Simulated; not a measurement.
# LiNa− (doublet): correlated methods under varied settings, part 2 of 2

Gaussian basis; the settings change from run to run.

**7. MRCISD+Q(3,4)/def2-SVPD**

in.yaml reads:

```yaml
crystal:
  periodic: [false, false, false]
  atoms:
    - {symbol: Li, position_ang: [0.000000, 0.000000, 0.000000]}
    - {symbol: Na, position_ang: [0.000000, 0.000000, 3.318000]}
basis:
  gaussian: {orbitals: def2-SVPD, point_charges: [{charge: 1.00, position_ang: [4.712, 0.493, 0.541]}]}
total_charge: -1
magnetization: {spin_polarized: false, initial_magnetization: 1}
correlation: {method: fic_mrcisd_q, electrons: outside_noble_gas, active_space: {window: {electrons: 3, orbitals: 4}, states: [{multiplicity: 2, weights: [1, 0.5]}]}}
```

On the command line:

```
$ dft run in.yaml --threads 1 --pin off --events-out ev --progress --plain --max-ram 2393MiB
```

Standard output (excerpt; [...] marks lines left out):

```text
Functional definition: HF
  name "HF"
  cite "Fock, Z. Phys. 61, 126 (1930) doi:10.1007/BF01340294"
  parent pbe
[...]
523 factors; integrals over basis functions are off by at most 1.3e-7 eV
[...]
a density is far from that of the atoms, so the factors are made again for it
532 factors; integrals over basis functions are off by at most 1.7e-7 eV
[...]
mean field -4608.48072131 eV, -169.3585427676 hartree, gradient 6.0e-6 eV, S^2 0.750000; 10 other end points of the search recorded, 0 dependent functions left out
reference -4608.48072131 eV, -169.3585427676 hartree; 8, 7 occupied and 22, 23 virtual orbitals, 532 factors
state -4608.87415780 eV, -169.3730012921 hartree
state -4608.51428357 eV, -169.3597761581 hartree
contracted CI cycle   1: correlation 0.00000000 eV, 0.0000000000 hartree, residual 1.77e0 eV
[...]
contracted CI cycle   4: correlation -0.36796210 eV, -0.0135223576 hartree, residual 1.97e-1 eV
contracted CI cycle   5: correlation -0.37228744 eV, -0.0136813113 hartree, residual 1.11e-1 eV
contracted CI cycle   6: correlation -0.37347622 eV, -0.0137249980 hartree, residual 4.99e-2 eV
contracted CI cycle   7: correlation -0.37368032 eV, -0.0137324983 hartree, residual 2.08e-2 eV
contracted CI cycle   8: correlation -0.37371509 eV, -0.0137337763 hartree, residual 8.16e-3 eV
contracted CI cycle   9: correlation -0.37372116 eV, -0.0137339994 hartree, residual 3.21e-3 eV
contracted CI cycle  10: correlation -0.37372209 eV, -0.0137340335 hartree, residual 1.40e-3 eV
contracted CI cycle  11: correlation -0.37372226 eV, -0.0137340399 hartree, residual 5.78e-4 eV
contracted CI cycle  12: correlation -0.37372229 eV, -0.0137340410 hartree, residual 2.36e-4 eV
state -4608.51428357 eV, -169.3597761581 hartree; corrected -4608.93266963 eV, -169.3751515622 hartree
Total energy: -4609.15835733 eV, -169.3834454321 hartree
```

Run time: 1.8 s. Hardware: 1 thread of Intel Xeon at 2.80GHz, shared host.

From the report: 24 determinants; active occupations (of the averaged states) 1.74, 0.77, 0.45, 0.04.

**8. CCSD(T) on ROHF/cc-pVDZ**

in.yaml reads:

```yaml
crystal:
  periodic: [false, false, false]
  atoms:
    - {symbol: Li, position_ang: [0.000000, 0.000000, 0.000000]}
    - {symbol: Na, position_ang: [0.000000, 0.000000, 3.318000]}
basis:
  gaussian: {orbitals: cc-pVDZ}
total_charge: -1
magnetization: {spin_polarized: false, initial_magnetization: 1}
correlation: {method: ccsd_t, electrons: outside_noble_gas}
output: {forces: true}
```

The command is unchanged.

Standard output (excerpt; [...] marks lines left out):

```text
Functional definition: HF
  name "HF"
  cite "Fock, Z. Phys. 61, 126 (1930) doi:10.1007/BF01340294"
  parent pbe
[...]
297 factors; integrals over basis functions are off by at most 6.2e-4 eV
[...]
mean field -4606.62439050 eV, -169.2903238689 hartree, gradient 1.6e-6 eV, S^2 0.750000; 21 other end points of the search recorded, 0 dependent functions left out
[...]
determinant -4606.62439050 eV, -169.2903238689 hartree, with singles and doubles -4607.62946801 eV, -169.3272597860 hartree
determinant -4606.62160317 eV, -169.2902214361 hartree, with singles and doubles -4607.64453686 eV, -169.3278135558 hartree
determinant -4606.55950182 eV, -169.2879392538 hartree, with singles and doubles -4607.65334029 eV, -169.3281370762 hartree
determinant -4605.77936785 eV, -169.2592698590 hartree, with singles and doubles -4606.81353450 eV, -169.2972747824 hartree
[...]
determinant -4606.55950182 eV, -169.2879392538 hartree, with singles and doubles -4607.65429275 eV, -169.3281720783 hartree
6 core orbitals not correlated: weight in the atoms' cores, before any rotation towards them, 1.000 or more for the frozen orbitals, at most 0.000 for the correlated occupied ones
reference -4606.55950182 eV, -169.2879392538 hartree; 2, 1 occupied and 24, 25 virtual orbitals, 297 factors
second order -0.66748901 eV of doubles, -0.06230968 eV of singles
cycle   1  -1.09479252 eV  change   -1.6e-6 eV  update   2.7e-6
[...]
cycle   4  -1.09479513 eV  change    3.0e-8 eV  update   2.4e-7
perturbative correction -0.03771062 eV, -0.0013858398 hartree
[...]
Total energy: -4607.69200757 eV, -169.3295580724 hartree
Atom 0 at     0.000000     0.000000     0.000000 Å, force     0.000000     0.000000    -0.039374 eV/Å
Atom 1 at     0.000000     0.000000     3.318000 Å, force     0.000000    -0.000000     0.039374 eV/Å
Dipole moment:    -0.000000    -0.000000     0.894458 e Å
```

It took 4 s on 1 thread of Intel Xeon at 2.80GHz, shared host.

From the report: correlation -1.1325 eV; T1 0.067; largest double amplitude 0.15.

**9. CASSCF(7,6)/def2-mTZVP**

in.yaml reads:

```yaml
crystal:
  periodic: [false, false, false]
  atoms:
    - {symbol: Li, position_ang: [0.000000, 0.000000, 0.000000]}
    - {symbol: Na, position_ang: [0.000000, 0.000000, 3.318000]}
basis:
  gaussian: {orbitals: def2-mTZVP}
total_charge: -1
magnetization: {spin_polarized: false, initial_magnetization: 1}
correlation: {active_space: {window: {electrons: 7, orbitals: 6}}}
scf: {lower_state_search: off}
```

Launched as before.

Standard output:

```text
Functional definition: HF
  name "HF"
  cite "Fock, Z. Phys. 61, 126 (1930) doi:10.1007/BF01340294"
  parent pbe
  exchange = exact_x
  correlation = 0
these checks for a lower state are left out or cut short: stability, starts, cluster_reference, orbital_swaps, neighbouring_geometries, increment
262 factors; integrals over basis functions are off by at most 1.5e-4 eV
mean field evaluation 1: about -4606.4520 eV, gradient 1.3e0 eV
mean field evaluation 2: about -4606.4563 eV, gradient 1.3e0 eV
mean field evaluation 4: about -4606.4886 eV, gradient 1.2e-1 eV
mean field evaluation 8: about -4606.4893 eV, gradient 4.7e-2 eV
mean field evaluation 16: about -4606.5060 eV, gradient 4.8e-2 eV
mean field -4606.50643900 eV, -169.2859892312 hartree, gradient 2.9e-6 eV, S^2 0.750000; 0 other end points of the search recorded, 0 dependent functions left out
reference -4606.50643900 eV, -169.2859892312 hartree; 8, 7 occupied and 14, 15 virtual orbitals, 262 factors
state -4607.05155548 eV, -169.3060218921 hartree
Total energy: -4607.05155548 eV, -169.3060218921 hartree
Checks for a lower state left out: stability, starts, cluster_reference, orbital_swaps, neighbouring_geometries, increment
```

Wall time 0.57 s (1 thread of Intel Xeon at 2.80GHz, shared host).

From the report: 300 determinants; active occupations 2.00, 2.00, 1.84, 0.99, 0.12, 0.04.

**10. BCCD on UHF/def2-mTZVP**

in.yaml reads:

```yaml
crystal:
  periodic: [false, false, false]
  atoms:
    - {symbol: Li, position_ang: [0.000000, 0.000000, 0.000000]}
    - {symbol: Na, position_ang: [0.000000, 0.000000, 3.318000]}
basis:
  gaussian: {orbitals: def2-mTZVP, point_charges: [{charge: 1.00, position_ang: [3.564, 0.851, -0.653]}]}
total_charge: -1
magnetization: {spin_polarized: true, initial_magnetization: 1}
hamiltonian: {pseudopotentials: {relativity: none}}
correlation: {method: bccd, electrons: outside_noble_gas, diis_vectors: 2}
```

The command is unchanged.

Standard output (excerpt; [...] marks lines left out):

```text
Functional definition: HF
  name "HF"
  cite "Fock, Z. Phys. 61, 126 (1930) doi:10.1007/BF01340294"
  parent pbe
[...]
262 factors; integrals over basis functions are off by at most 1.5e-4 eV
[...]
mean field -4610.26892875 eV, -169.4242581789 hartree, gradient 3.0e-6 eV, S^2 0.881446; 5 other end points of the search recorded, 0 dependent functions left out
determinant -4610.26892875 eV, -169.4242581789 hartree, with singles and doubles -4610.86117630 eV, -169.4460228752 hartree
determinant -4608.79496784 eV, -169.3700911147 hartree, with singles and doubles -4609.52174141 eV, -169.3967995508 hartree
6 core orbitals not correlated: weight in the atoms' cores, before any rotation towards them, 1.000 or more for the frozen orbitals, at most 0.000 for the correlated occupied ones
reference -4610.26892875 eV, -169.4242581789 hartree; 2, 1 occupied and 14, 15 virtual orbitals, 262 factors
second order -0.30610965 eV of doubles, -0.00000000 eV of singles
cycle   1  -0.59611457 eV  change   -8.6e-3 eV  update   1.2e-2
[...]
cycle  15  -0.59146344 eV  change   -1.0e-6 eV  update   3.5e-6
Total energy: -4610.86039219 eV, -169.4459940594 hartree
```

It took 0.7 s on 1 thread of Intel Xeon at 2.80GHz, shared host.

From the report: ⟨S²⟩ of the determinant 0.881 (pure doublet: 0.75); correlation -0.5915 eV; largest double amplitude 0.10.

**11. All runs side by side**

 † marks a result that the program doubts.

```tsv
level	correlated	functions	energy (eV)	time
CCSD(T) on ROHF/cc-pVTZ	outside noble gas	64	-4607.9022	21 s
CISDTQ/def2-SVP	outside noble gas	24	-4605.7306	0.63 s
BCCD on UHF/def2-SVP	outside noble gas	24	-4605.7032	2.2 s
CCSDT(Q)/B/STO-3G (on r2SCAN orbitals)	outside noble gas	14	-4544.4034	8 s
MRCISD+Q(7,4)/def2-SVPD †	valence	30	-4606.0743	2.3 s
MRCISD+Q(3,4)/def2-SVPD (mean of several states, beside a point charge)	outside noble gas	30	-4609.1584	1.8 s
CCSD(T) on ROHF/cc-pVDZ	outside noble gas	32	-4607.6920	4 s
CASSCF(7,6)/def2-mTZVP		22	-4607.0516	0.57 s
BCCD on UHF/def2-mTZVP (beside a point charge)	outside noble gas	22	-4610.8604	0.7 s
```

**12. Results**

The summary covers parts 1 to 2.

| quantity | value |
| --- | --- |
| runs | 9 |
| quickest | CASSCF(7,6)/def2-mTZVP, 0.57 s |
| slowest | CCSD(T) on ROHF/cc-pVTZ, 21 s |

**Reading.** Total energies in different bases, with other cores or another treatment of relativity can't be set against each other. CCSD(T) on ROHF/cc-pVTZ took 36 times as long as CASSCF(7,6)/def2-mTZVP; the jobs differ in more than the method.
